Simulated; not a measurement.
Task: MgSe (rock salt, Fm-3m) is relaxed with plane-wave PAW r²SCAN. What lattice parameters of the conventional cell result?

Result: a = 5.472 Å.

Task: Is it a metal or does it have a gap at this level?

Result: A gap of 2.48 eV, indirect.

Measured, for comparison: a (Å) 5.460 [room temperature; as given in M J Lucero, T M Henderson, G E Scuseria, Journal of Physics Condensed Matter (2012), arXiv:1111.4515] against 5.472. The calculation is for a static lattice.

The r²SCAN relaxation kept the symmetry of its start. Spin–orbit coupling is left out wherever it is not named.

Potentials: the later of the program's two PAW sets.
